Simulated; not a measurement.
InSb:
```xyz
2
Lattice="0.0000 3.2250 3.2250 3.2250 0.0000 3.2250 3.2250 3.2250 0.0000" Properties=species:S:1:pos:R:3 pbc="T T T"
In     0.0000     0.0000     0.0000
Sb     4.8374     4.8374     4.8374
```

Relaxed with LDA. Special points in fractions of this cell's reciprocal vectors: Γ (0.000, 0.000, 0.000); X (0.500, 0.000, 0.500); U (0.625, 0.250, 0.625); K (0.375, 0.375, 0.750); L (0.500, 0.500, 0.500); W (0.500, 0.250, 0.750).

Task: List the band energies nearest the Fermi level at these points for DFT-LDA with PAW potentials.

Result: In eV from the Fermi level; about four levels below and three above (degenerate sets whole), none deeper than 8.9 eV; points with the same levels are listed once.

```csv
k,below,above
Γ,-0.36 -0.02 -0.02 -0.02,2.92 2.92 2.92
X,-8.89 -6.05 -2.33 -2.33,1.22 1.23 8.14 8.14
U,-5.91 -3.21 -1.98,1.51 3.64 6.21
L,-5.75 -1.04 -1.04,0.41 3.78 3.78
W,-8.85 -5.94 -2.95 -2.82,3.46 3.92 4.16
```

Space group F-43m (zinc blende). The LDA relaxation kept the symmetry of its start. The measured gap is 0.26 eV (E0, Γ; static lattice; as given in arXiv:2302.06325), which this level misses. The Fermi level of a semimetal is unsure by some 0.05 eV on such meshes. Scalar-relativistic: spin–orbit coupling is off unless named, which matters more the heavier the elements.

Potentials: the earlier of the program's two PAW sets. The files were generated under PBE; for other functionals the program regenerates the frozen cores, and for LDA and PBEsol the local potential too.
